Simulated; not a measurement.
# BH₂− (triplet): from Hartree-Fock to the top rungs at distance B1–H2 = 1.360 Å, 6-31++G**, part 2 of 2

Gaussian basis; 6-31++G**, core rule «outside noble gas», up to 1 orbitals frozen. Earlier steps stand in the parts before.

## 11. CASSCF and MRCISD+Q, 6 electrons in 6 orbitals

Input file in.yaml:

```yaml
crystal:
  periodic: [false, false, false]
  atoms:
    - {symbol: B, position_ang: [0.000000, -0.087003, 0.010699]}
    - {symbol: H, position_ang: [0.000000, 0.499104, -1.216525]}
    - {symbol: H, position_ang: [0.000000, 0.434081, 1.101772]}
basis:
  gaussian: {orbitals: "6-31++G**"}
total_charge: -1
magnetization: {spin_polarized: false, initial_magnetization: 2}
correlation: {method: fic_mrcisd_q, electrons: outside_noble_gas, active_space: {window: {electrons: 6, orbitals: 6}, shells: [{species: B, l: s, shell: 2}, {species: B, l: p, shell: 2}, {species: H, l: s, shell: 1}]}}
```

Started as:

```console
$ dft run in.yaml --threads 1 --pin off --events-out ev --progress --plain --max-ram 2393MiB
```

Standard output:

```text
Functional definition: HF
  name "HF"
  cite "Fock, Z. Phys. 61, 126 (1930) doi:10.1007/BF01340294"
  parent pbe
  exchange = exact_x
  correlation = 0
494 factors; integrals over basis functions are off by at most 2.2e-7 eV
mean field evaluation 1: about -697.4315 eV, gradient 1.6e1 eV
mean field evaluation 2: about -697.4425 eV, gradient 1.6e1 eV
mean field evaluation 4: about -699.9971 eV, gradient 2.1e0 eV
mean field evaluation 8: about -700.0762 eV, gradient 5.3e-3 eV
mean field -700.07624874 eV, -25.7273276123 hartree, gradient 2.1e-6 eV, S^2 2.000000; 0 other end points of the search recorded, 0 dependent functions left out
reference -700.07624874 eV, -25.7273276123 hartree; 5, 3 occupied and 26, 28 virtual orbitals, 494 factors
state -700.94927955 eV, -25.7594109030 hartree
contracted CI cycle   1: correlation 0.00000000 eV, 0.0000000000 hartree, residual 1.11e1 eV
contracted CI cycle   2: correlation -1.74384072 eV, -0.0640849643 hartree, residual 2.48e0 eV
contracted CI cycle   3: correlation -1.85072467 eV, -0.0680128772 hartree, residual 6.55e-1 eV
contracted CI cycle   4: correlation -1.86133681 eV, -0.0684028663 hartree, residual 2.50e-1 eV
contracted CI cycle   5: correlation -1.86268010 eV, -0.0684522311 hartree, residual 9.19e-2 eV
contracted CI cycle   6: correlation -1.86284901 eV, -0.0684584385 hartree, residual 3.04e-2 eV
contracted CI cycle   7: correlation -1.86286843 eV, -0.0684591521 hartree, residual 1.15e-2 eV
contracted CI cycle   8: correlation -1.86287124 eV, -0.0684592552 hartree, residual 4.23e-3 eV
contracted CI cycle   9: correlation -1.86287155 eV, -0.0684592667 hartree, residual 1.39e-3 eV
contracted CI cycle  10: correlation -1.86287158 eV, -0.0684592679 hartree, residual 4.92e-4 eV
state -700.94927955 eV, -25.7594109030 hartree; corrected -702.89219093 eV, -25.8308115791 hartree
Total energy: -702.89219093 eV, -25.8308115791 hartree
Checks for a lower state left out: starts, orbital_swaps
```

It took 0.57 s on 1 thread of Arm Neoverse V2, shared host.

From the report: 200 determinants; active occupations 1.98, 1.97, 1.00, 1.00, 0.03, 0.02.

## 12. CASSCF and MRCISD+Q(relaxed), 6 electrons in 6 orbitals

Input file in.yaml:

```yaml
crystal:
  periodic: [false, false, false]
  atoms:
    - {symbol: B, position_ang: [0.000000, -0.087003, 0.010699]}
    - {symbol: H, position_ang: [0.000000, 0.499104, -1.216525]}
    - {symbol: H, position_ang: [0.000000, 0.434081, 1.101772]}
basis:
  gaussian: {orbitals: "6-31++G**"}
total_charge: -1
magnetization: {spin_polarized: false, initial_magnetization: 2}
correlation: {method: fic_mrcisd_q_relaxed, electrons: outside_noble_gas, active_space: {window: {electrons: 6, orbitals: 6}, shells: [{species: B, l: s, shell: 2}, {species: B, l: p, shell: 2}, {species: H, l: s, shell: 1}]}}
```

Launched as before.

Standard output:

```text
Functional definition: HF
  name "HF"
  cite "Fock, Z. Phys. 61, 126 (1930) doi:10.1007/BF01340294"
  parent pbe
  exchange = exact_x
  correlation = 0
494 factors; integrals over basis functions are off by at most 2.2e-7 eV
mean field evaluation 1: about -697.4315 eV, gradient 1.6e1 eV
mean field evaluation 2: about -697.4425 eV, gradient 1.6e1 eV
mean field evaluation 4: about -699.9971 eV, gradient 2.1e0 eV
mean field evaluation 8: about -700.0762 eV, gradient 5.3e-3 eV
mean field -700.07624874 eV, -25.7273276123 hartree, gradient 2.1e-6 eV, S^2 2.000000; 0 other end points of the search recorded, 0 dependent functions left out
reference -700.07624874 eV, -25.7273276123 hartree; 5, 3 occupied and 26, 28 virtual orbitals, 494 factors
state -700.94927955 eV, -25.7594109030 hartree
contracted CI cycle   1: correlation 0.00000000 eV, 0.0000000000 hartree, residual 1.11e1 eV
contracted CI cycle   2: correlation -1.74384072 eV, -0.0640849643 hartree, residual 2.63e0 eV
contracted CI cycle   3: correlation -1.85952262 eV, -0.0683361959 hartree, residual 8.87e-1 eV
contracted CI cycle   4: correlation -1.87496352 eV, -0.0689036385 hartree, residual 3.79e-1 eV
contracted CI cycle   5: correlation -1.87813476 eV, -0.0690201792 hartree, residual 1.58e-1 eV
contracted CI cycle   6: correlation -1.87861165 eV, -0.0690377047 hartree, residual 6.43e-2 eV
contracted CI cycle   7: correlation -1.87868984 eV, -0.0690405783 hartree, residual 2.57e-2 eV
contracted CI cycle   8: correlation -1.87870237 eV, -0.0690410388 hartree, residual 1.13e-2 eV
contracted CI cycle   9: correlation -1.87870498 eV, -0.0690411347 hartree, residual 4.80e-3 eV
contracted CI cycle  10: correlation -1.87870542 eV, -0.0690411509 hartree, residual 2.14e-3 eV
contracted CI cycle  11: correlation -1.87870551 eV, -0.0690411541 hartree, residual 9.30e-4 eV
state -700.94927955 eV, -25.7594109030 hartree; corrected -702.90999003 eV, -25.8314656842 hartree
Total energy: -702.90999003 eV, -25.8314656842 hartree
Checks for a lower state left out: starts, orbital_swaps
```

It took 0.66 s on 1 thread of Arm Neoverse V2, shared host.

From the report: 200 determinants; active occupations 1.98, 1.97, 1.00, 1.00, 0.03, 0.02.

## 13. CASSCF and NEVPT2, 6 electrons in 6 orbitals

Input file in.yaml:

```yaml
crystal:
  periodic: [false, false, false]
  atoms:
    - {symbol: B, position_ang: [0.000000, -0.087003, 0.010699]}
    - {symbol: H, position_ang: [0.000000, 0.499104, -1.216525]}
    - {symbol: H, position_ang: [0.000000, 0.434081, 1.101772]}
basis:
  gaussian: {orbitals: "6-31++G**"}
total_charge: -1
magnetization: {spin_polarized: false, initial_magnetization: 2}
correlation: {method: sc_nevpt2, electrons: outside_noble_gas, active_space: {window: {electrons: 6, orbitals: 6}, shells: [{species: B, l: s, shell: 2}, {species: B, l: p, shell: 2}, {species: H, l: s, shell: 1}]}}
```

Same command.

Standard output:

```text
Functional definition: HF
  name "HF"
  cite "Fock, Z. Phys. 61, 126 (1930) doi:10.1007/BF01340294"
  parent pbe
  exchange = exact_x
  correlation = 0
494 factors; integrals over basis functions are off by at most 2.2e-7 eV
mean field evaluation 1: about -697.4315 eV, gradient 1.6e1 eV
mean field evaluation 2: about -697.4425 eV, gradient 1.6e1 eV
mean field evaluation 4: about -699.9971 eV, gradient 2.1e0 eV
mean field evaluation 8: about -700.0762 eV, gradient 5.3e-3 eV
mean field -700.07624874 eV, -25.7273276123 hartree, gradient 2.1e-6 eV, S^2 2.000000; 0 other end points of the search recorded, 0 dependent functions left out
reference -700.07624874 eV, -25.7273276123 hartree; 5, 3 occupied and 26, 28 virtual orbitals, 494 factors
state -700.94927955 eV, -25.7594109030 hartree
state -700.94927955 eV, -25.7594109030 hartree; corrected -702.35520304 eV, -25.8110776383 hartree
Total energy: -702.35520304 eV, -25.8110776383 hartree
Checks for a lower state left out: starts, orbital_swaps
```

Run time: 0.27 s. Hardware: 1 thread of Arm Neoverse V2, shared host.

From the report: 200 determinants; active occupations 1.98, 1.97, 1.00, 1.00, 0.03, 0.02.

## 14. Full CI

Input file in.yaml:

```yaml
crystal:
  periodic: [false, false, false]
  atoms:
    - {symbol: B, position_ang: [0.000000, -0.087003, 0.010699]}
    - {symbol: H, position_ang: [0.000000, 0.499104, -1.216525]}
    - {symbol: H, position_ang: [0.000000, 0.434081, 1.101772]}
basis:
  gaussian: {orbitals: "6-31++G**"}
total_charge: -1
magnetization: {spin_polarized: false, initial_magnetization: 2}
correlation: {method: fci, electrons: outside_noble_gas}
```

Launched as before.

Standard output:

```text
Functional definition: HF
  name "HF"
  cite "Fock, Z. Phys. 61, 126 (1930) doi:10.1007/BF01340294"
  parent pbe
  exchange = exact_x
  correlation = 0
494 factors; integrals over basis functions are off by at most 2.2e-7 eV
mean field evaluation 1: about -697.4315 eV, gradient 1.6e1 eV
mean field evaluation 2: about -697.4425 eV, gradient 1.6e1 eV
mean field evaluation 4: about -699.9971 eV, gradient 2.1e0 eV
mean field evaluation 8: about -700.0762 eV, gradient 5.3e-3 eV
mean field -700.07624874 eV, -25.7273276123 hartree, gradient 2.1e-6 eV, S^2 2.000000; 0 other end points of the search recorded, 0 dependent functions left out
mean field evaluation 16: about -698.4922 eV, gradient 9.9e0 eV
1 core orbitals not correlated: weight in the atoms' cores, before any rotation towards them, 1.000 or more for the frozen orbitals, at most 0.000 for the correlated occupied ones
reference -700.07624874 eV, -25.7273276123 hartree; 4, 2 occupied and 26, 28 virtual orbitals, 494 factors
state -702.90876752 eV, -25.8314207578 hartree
Total energy: -702.90876752 eV, -25.8314207578 hartree
```

Wall time 68 s (1 thread of Arm Neoverse V2, shared host); peak memory 0.87 GiB.

From the report: 8,141,448 determinants, symmetry A''.

## 15. How many determinants matter

Natural occupations of the FCI state about the gap (report; correlated orbitals 1 to 10): 1.957, 1.949, 0.983, 0.981, 0.031, 0.021, 0.020, 0.016, 0.011, 0.010. The count of effectively unpaired electrons, Σ n²(2 − n)², is 2.02; a single determinant of this spin has 2.

## 16. Misses and costs

The yardstick is full CI for this spin, exact in this basis with these frozen cores. Rows without a time come out of other runs: HF, MP2 and CCSD of CCSD(T), CCSDT of CCSDT(Q), CASSCF and MRCISD of the multireference runs.

```tsv
method	energy from the lowest ROHF (kJ/mol)	from FCI (kJ/mol)	time
ROHF	0.0	+273.3	
UHF	-6.0	+267.3	
RMP2	-216.7	+56.6	
UMP2	-217.5	+55.8	
CISD	-258.0	+15.3	0.45 s
RCCSD	-265.1	+8.2	
UCCSD	-265.2	+8.1	
RCCSD(T)	-271.6	+1.7	0.51 s
UCCSD(T)	-271.6	+1.7	0.51 s
BCCD(T)	-271.6	+1.7	0.63 s
RCCSDT	-273.1	+0.2	
UCCSDT	-273.2	+0.1	
RCCSDT(Q)	-273.3	0.0	4.2 s
UCCSDT(Q)	-273.3	0.0	3.9 s
CASSCF pair	-43.5	+229.8	
NEVPT2 pair	-217.0	+56.3	0.18 s
MRCISD pair	-261.0	+12.3	
MRCISD+Q pair	-272.1	+1.2	0.39 s
CASSCF valence	-84.2	+189.1	
NEVPT2 valence	-219.9	+53.4	0.27 s
MRCISD valence	-264.0	+9.3	
MRCISD+Q valence	-271.7	+1.6	0.57 s
MRCISD+Q(relaxed) valence	-273.4	-0.1	0.66 s
FCI	-273.3	0	68 s
```

Among the levels timed on like hardware and quicker than the yardstick, those that no quicker one beats, quickest first: NEVPT2 pair (0.18 s, +56.3 kJ/mol); NEVPT2 valence (0.27 s, +53.4 kJ/mol); MRCISD+Q pair (0.39 s, +1.2 kJ/mol); MRCISD+Q(relaxed) valence (0.66 s, -0.1 kJ/mol); UCCSDT(Q) (3.9 s, 0.0 kJ/mol). Runs this short are mostly start-up, so their order is noise.

## 17. Outcome

This closing draws on all 2 parts.

| quantity | value |
| --- | --- |
| FCI from the ROHF energy | -2.8325 eV |
| RMP2 from FCI | +56.6 kJ/mol |
| UMP2 from FCI | +55.8 kJ/mol |
| RCCSD from FCI | +8.2 kJ/mol |
| RCCSD(T) from FCI | +1.7 kJ/mol |
| UCCSD(T) from FCI | +1.7 kJ/mol |
| RCCSDT(Q) from FCI | 0.0 kJ/mol |
| UCCSDT(Q) from FCI | 0.0 kJ/mol |
| NEVPT2 pair from FCI | +56.3 kJ/mol |
| MRCISD+Q pair from FCI | +1.2 kJ/mol |
| NEVPT2 valence from FCI | +53.4 kJ/mol |
| levels within 1 kcal/mol (43 meV) | RCCSD(T), UCCSD(T), BCCD(T), RCCSDT, UCCSDT, RCCSDT(Q), UCCSDT(Q), MRCISD+Q pair, MRCISD+Q valence, MRCISD+Q(relaxed) valence |
| T1 diagnostic | 0.024 |
| effectively unpaired electrons | 2.02 |

RCCSD(T) lands +1.7 kJ/mol from the yardstick (0.6 % of the correlation energy). One determinant dominates. Of the multireference levels listed MRCISD+Q(relaxed) valence comes nearest in total energy (-0.1 kJ/mol), which doesn't show that its space is the better one. These misses are within one basis, not against nature; the frozen cores of restricted and unrestricted runs differ, which can shift their rows.

Levels on UHF freeze UHF's core orbitals, full CI those of ROHF, so the U rows can settle a little off it for that reason alone.

With open shells the CI space here admits some triples and quadruples, so it is larger than plain CISD.
